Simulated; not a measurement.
# H₂Cl (doublet): one geometry, many settings at distance Cl1–H2 along a hydrogen transfer = 1.362 Å

What do other methods and options give for H₂Cl (doublet) at this geometry, and how long do they take?

Method: the settings change from run to run; program: unnamed code, Gaussian basis.

5 further runs of the same task are left out: 1 for a mislabelled method, 3 that didn't finish, 1 set aside as unsound or not needed.

### 1 What is computed

The geometry derives from fragments relaxed apart (PBE0/def2-TZVP) and kept rigid, so it is no stationary point. A hydrogen atom is moved between rigid fragments.

3 atoms, charge 0, spin multiplicity 2.

Atoms are counted from 1 here; the program's logs count them from 0.

Bond lengths: Cl1–H2 1.362 Å.

### 2 MRCISD+Q(1,6)/6-31G

File in.yaml:

```yaml
crystal:
  periodic: [false, false, false]
  atoms:
    - {symbol: Cl, position_ang: [0.000000, 0.000000, -1.225333]}
    - {symbol: H, position_ang: [0.000000, 0.000000, 0.136667]}
    - {symbol: H, position_ang: [0.000000, 0.000000, 1.088667]}
basis:
  gaussian: {orbitals: 6-31G}
magnetization: {spin_polarized: false, initial_magnetization: 1}
correlation: {method: fic_mrcisd_q, electrons: all, active_space: {window: {electrons: 1, orbitals: 6}}}
```

The run is started by

```console
$ dft run in.yaml --threads 1 --pin off --events-out ev --progress --plain --max-ram 2393MiB
```

Standard output:

```text
Functional definition: HF
  name "HF"
  cite "Fock, Z. Phys. 61, 126 (1930) doi:10.1007/BF01340294"
  parent pbe
  exchange = exact_x
  correlation = 0
204 factors; integrals over basis functions are off by at most 6.5e-4 eV
mean field evaluation 1: about -12530.5664 eV, gradient 1.0e1 eV
mean field evaluation 2: about -12530.5680 eV, gradient 1.0e1 eV
mean field evaluation 4: about -12531.1048 eV, gradient 1.1e0 eV
mean field evaluation 8: about -12531.1229 eV, gradient 3.0e-2 eV
mean field evaluation 16: about -12528.7013 eV, gradient 2.8e-2 eV
mean field evaluation 32: about -12528.6989 eV, gradient 3.7e-2 eV
mean field -12531.12287784 eV, -460.5102718606 hartree, gradient 2.9e-6 eV, S^2 0.750000; 3 other end points of the search recorded, 0 dependent functions left out
reference -12531.12287784 eV, -460.5102718606 hartree; 10, 9 occupied and 7, 8 virtual orbitals, 204 factors
state -12531.12287784 eV, -460.5102718606 hartree
contracted CI cycle   1: correlation 0.00000000 eV, 0.0000000000 hartree, residual 1.15e1 eV
contracted CI cycle   2: correlation -1.81421313 eV, -0.0666711030 hartree, residual 2.36e0 eV
contracted CI cycle   3: correlation -1.90582265 eV, -0.0700376906 hartree, residual 6.22e-1 eV
contracted CI cycle   4: correlation -1.91379201 eV, -0.0703305590 hartree, residual 1.74e-1 eV
contracted CI cycle   5: correlation -1.91437599 eV, -0.0703520200 hartree, residual 5.82e-2 eV
contracted CI cycle   6: correlation -1.91445091 eV, -0.0703547732 hartree, residual 2.10e-2 eV
contracted CI cycle   7: correlation -1.91445733 eV, -0.0703550093 hartree, residual 5.32e-3 eV
contracted CI cycle   8: correlation -1.91445772 eV, -0.0703550236 hartree, residual 1.57e-3 eV
state -12531.12287784 eV, -460.5102718606 hartree; corrected -12533.11895228 eV, -460.5836262433 hartree
WARN: 5 active orbitals are nearly empty or full. The corrections depend on them more than the energy does, and are more stable in an active space without them
Total energy: -12533.11895228 eV, -460.5836262433 hartree
```

Run time: 0.87 s. Hardware: 1 thread of Arm Neoverse V1, shared host.

From the report: 4 determinants; active occupations 1.00, 0.00, 0.00, 0.00, 0.00, 0.00. The report marks this result as in doubt.

### 3 CASCI(1,7)/6-31G

in.yaml: that of step 2 with these lines changed.

```diff
@@ -9,2 +9,3 @@
 magnetization: {spin_polarized: false, initial_magnetization: 1}
-correlation: {method: fic_mrcisd_q, electrons: all, active_space: {window: {electrons: 1, orbitals: 6}}}
+correlation: {active_space: {window: {electrons: 1, orbitals: 7}, fixed_orbitals: true}}
+scf: {lower_state_search: light}
```

Same command.

Standard output:

```text
Functional definition: HF
  name "HF"
  cite "Fock, Z. Phys. 61, 126 (1930) doi:10.1007/BF01340294"
  parent pbe
  exchange = exact_x
  correlation = 0
204 factors; integrals over basis functions are off by at most 6.5e-4 eV
mean field evaluation 1: about -12530.5664 eV, gradient 1.0e1 eV
mean field evaluation 2: about -12530.5680 eV, gradient 1.0e1 eV
mean field evaluation 4: about -12531.1048 eV, gradient 1.1e0 eV
mean field evaluation 8: about -12531.1229 eV, gradient 3.0e-2 eV
mean field evaluation 16: about -12528.7013 eV, gradient 2.8e-2 eV
mean field -12531.12287784 eV, -460.5102718606 hartree, gradient 2.9e-6 eV, S^2 0.750000; 3 other end points of the search recorded, 0 dependent functions left out
reference -12531.12287784 eV, -460.5102718606 hartree; 10, 9 occupied and 7, 8 virtual orbitals, 204 factors
state -12531.12287784 eV, -460.5102718606 hartree
Total energy: -12531.12287784 eV, -460.5102718606 hartree
```

Wall time 0.12 s (1 thread of Arm Neoverse V1, shared host).

From the report: 5 determinants; active occupations 1.00, 0.00, 0.00, 0.00, 0.00, 0.00, 0.00. With so small a space the active step adds no correlation: the energy is the mean field's.

### 4 BCCD on ROHF/cc-pVDZ

File in.yaml:

```yaml
crystal:
  periodic: [false, false, false]
  atoms:
    - {symbol: Cl, position_ang: [0.000000, 0.000000, -1.225333]}
    - {symbol: H, position_ang: [0.000000, 0.000000, 0.136667]}
    - {symbol: H, position_ang: [0.000000, 0.000000, 1.088667]}
basis:
  gaussian: {orbitals: cc-pVDZ}
magnetization: {spin_polarized: false, initial_magnetization: 1}
hamiltonian: {pseudopotentials: {relativity: none}}
correlation: {method: bccd, electrons: all}
output: {forces: true}
```

Launched as before.

Standard output:

```text
Functional definition: HF
  name "HF"
  cite "Fock, Z. Phys. 61, 126 (1930) doi:10.1007/BF01340294"
  parent pbe
  exchange = exact_x
  correlation = 0
280 factors; integrals over basis functions are off by at most 1.4e-3 eV
mean field evaluation 1: about -12531.8171 eV, gradient 9.7e0 eV
mean field evaluation 2: about -12531.8280 eV, gradient 9.7e0 eV
mean field evaluation 4: about -12532.3445 eV, gradient 1.4e0 eV
mean field evaluation 8: about -12532.3811 eV, gradient 8.4e-2 eV
mean field evaluation 16: about -12532.2553 eV, gradient 4.0e0 eV
mean field evaluation 32: about -12529.7975 eV, gradient 2.6e-6 eV
mean field evaluation 64: about -12529.7975 eV, gradient 2.1e-2 eV
mean field evaluation 96: about -12529.7948 eV, gradient 6.6e-1 eV
mean field -12532.38121498 eV, -460.5565148973 hartree, gradient 2.2e-6 eV, S^2 0.750000; 3 other end points of the search recorded, 0 dependent functions left out
determinant -12532.38121498 eV, -460.5565148973 hartree, with singles and doubles -12537.45835474 eV, -460.7430963422 hartree
determinant -12529.79753948 eV, -460.4615665742 hartree, with singles and doubles -12534.79544790 eV, -460.6452363208 hartree
reference -12532.38121498 eV, -460.5565148973 hartree; 10, 9 occupied and 18, 19 virtual orbitals, 280 factors
second order -4.47825778 eV of doubles, -0.09734731 eV of singles
cycle   1  -5.08392831 eV  change   -6.8e-3 eV  update   6.1e-3
cycle   2  -5.08168242 eV  change    2.2e-3 eV  update   2.7e-3
cycle   3  -5.08021364 eV  change    1.5e-3 eV  update   1.5e-3
cycle   4  -5.08027177 eV  change   -5.8e-5 eV  update   5.2e-4
cycle   5  -5.08055982 eV  change   -2.9e-4 eV  update   1.7e-4
cycle   6  -5.08060736 eV  change   -4.8e-5 eV  update   6.4e-5
cycle   7  -5.08062863 eV  change   -2.1e-5 eV  update   1.9e-5
cycle   8  -5.08063360 eV  change   -5.0e-6 eV  update   4.7e-6
cycle   9  -5.08063413 eV  change   -5.3e-7 eV  update   1.2e-6
the calculation of the forces begins
mean field evaluation 128: about -12532.3812 eV, gradient 2.2e-6 eV
Total energy: -12537.46184911 eV, -460.7432247580 hartree
Atom 0 at     0.000000     0.000000    -1.225333 Å, force    -0.000000     0.000000    -1.528696 eV/Å
Atom 1 at     0.000000     0.000000     0.136667 Å, force     0.000000     0.000000     0.588189 eV/Å
Atom 2 at     0.000000     0.000000     1.088667 Å, force     0.000000     0.000000     0.940507 eV/Å
Dipole moment:     0.000000    -0.000000     0.290027 e Å
```

It took 2.4 s on 1 thread of Arm Neoverse V1, shared host.

From the report: correlation -5.0806 eV; largest double amplitude 0.06.

### 5 BCCD on UHF/def2-mTZVP

in.yaml: that of step 4 with these lines changed.

```diff
@@ -7,5 +7,4 @@
 basis:
-  gaussian: {orbitals: cc-pVDZ}
-magnetization: {spin_polarized: false, initial_magnetization: 1}
-hamiltonian: {pseudopotentials: {relativity: none}}
+  gaussian: {orbitals: def2-mTZVP}
+magnetization: {spin_polarized: true, initial_magnetization: 1}
 correlation: {method: bccd, electrons: all}
```

Same command.

Standard output:

```text
Functional definition: HF
  name "HF"
  cite "Fock, Z. Phys. 61, 126 (1930) doi:10.1007/BF01340294"
  parent pbe
  exchange = exact_x
  correlation = 0
259 factors; integrals over basis functions are off by at most 8.1e-4 eV
mean field evaluation 1: about -12531.7368 eV, gradient 8.6e0 eV
mean field evaluation 2: about -12531.7374 eV, gradient 8.6e0 eV
mean field evaluation 4: about -12532.4985 eV, gradient 1.6e0 eV
mean field evaluation 8: about -12532.5345 eV, gradient 9.0e-4 eV
mean field evaluation 16: about -12532.5335 eV, gradient 1.3e-1 eV
mean field evaluation 32: about -12529.8610 eV, gradient 2.9e0 eV
mean field -12532.53452301 eV, -460.5621488635 hartree, gradient 2.2e-6 eV, S^2 0.778478; 1 other end points of the search recorded, 0 dependent functions left out
determinant -12532.53452301 eV, -460.5621488635 hartree, with singles and doubles -12537.75234415 eV, -460.7539002538 hartree
determinant -12529.90424973 eV, -460.4654881034 hartree, with singles and doubles -12534.96729507 eV, -460.6515515879 hartree
reference -12532.53452301 eV, -460.5621488635 hartree; 10, 9 occupied and 18, 19 virtual orbitals, 259 factors
second order -4.72667895 eV of doubles, -0.00000000 eV of singles
cycle   1  -5.21530200 eV  change    2.5e-3 eV  update   2.1e-3
cycle   2  -5.21529272 eV  change    9.3e-6 eV  update   8.0e-4
cycle   3  -5.21540579 eV  change   -1.1e-4 eV  update   2.9e-4
cycle   4  -5.21556991 eV  change   -1.6e-4 eV  update   9.4e-5
cycle   5  -5.21563747 eV  change   -6.8e-5 eV  update   4.3e-5
cycle   6  -5.21564875 eV  change   -1.1e-5 eV  update   1.8e-5
cycle   7  -5.21564914 eV  change   -3.9e-7 eV  update   7.4e-6
cycle   8  -5.21564762 eV  change    1.5e-6 eV  update   2.1e-6
cycle   9  -5.21564714 eV  change    4.8e-7 eV  update   4.5e-7
the calculation of the forces begins
Total energy: -12537.75017014 eV, -460.7538203605 hartree
Atom 0 at     0.000000     0.000000    -1.225333 Å, force     0.000000     0.000000    -1.878183 eV/Å
Atom 1 at     0.000000     0.000000     0.136667 Å, force    -0.000000    -0.000000     0.740317 eV/Å
Atom 2 at     0.000000     0.000000     1.088667 Å, force    -0.000000     0.000000     1.137865 eV/Å
Dipole moment:    -0.000000     0.000000     0.320133 e Å
```

Wall time 1.9 s (1 thread of Arm Neoverse V1, shared host).

From the report: ⟨S²⟩ of the determinant 0.778 (pure doublet: 0.75); correlation -5.2156 eV; largest double amplitude 0.06.

### 6 The runs in one table

Where basis and cores are those of an earlier FCI/6-31G run (-12533.0543 eV), and the state is the same kind, the miss against it is given. † marks a result that the program doubts.

```csv
level,correlated,functions,energy (eV),from FCI (meV),time
"MRCISD+Q(1,6)/6-31G †",all,17,-12533.1190,,0.87 s
"CASCI(1,7)/6-31G",,17,-12531.1229,1931.4,0.12 s
BCCD on ROHF/cc-pVDZ,all,28,-12537.4618,,2.4 s
BCCD on UHF/def2-mTZVP,all,28,-12537.7502,,1.9 s
```

### 7 Outcome

| quantity | value |
| --- | --- |
| runs | 4 |
| quickest | CASCI(1,7)/6-31G, 0.12 s |
| slowest | BCCD on ROHF/cc-pVDZ, 2.4 s |

What this shows: Total energies in different bases, with other cores or another treatment of relativity can't be set against each other. BCCD on ROHF/cc-pVDZ took 20 times as long as CASCI(1,7)/6-31G; the jobs differ in more than the method. Hartree-Fock, CASSCF and CASCI lack dynamic correlation by design.
